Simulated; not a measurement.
Q: MgSiN2 in space group Pna2_1 (No. 33; Mg on 4a, Si on 4a, N on 4a, N on 4a) is relaxed with DFT-r²SCAN with PAW potentials. What lattice parameters of the conventional cell result?

A: a = 5.272 Å, b = 6.454 Å, c = 4.984 Å.

Q: Give the free coordinates with the occupied sites.

A: In one choice of origin and axes:

```csv
atom,site,symmetry,x,y,z
Mg,4a,1,0.4153,0.1228,0.4877
Si,4a,1,0.0701,0.1255,0.0002
N,4a,1,0.1094,0.6557,0.4108
N,4a,1,0.0483,0.0953,0.3473
```

Q: Is it a metal or does it have a gap at this level?

A: A gap of 4.76 eV, indirect.

Measured, for comparison: gap (eV) 5.60 [soft X-ray absorption and emission; room temperature; as given in Dangqi Fang, Journal of Applied Physics (2021), arXiv:2108.07545] against 4.76. The calculation is for a static lattice.

Symmetry was held in the r²SCAN relaxation.

Potentials: the later of the program's two PAW sets.
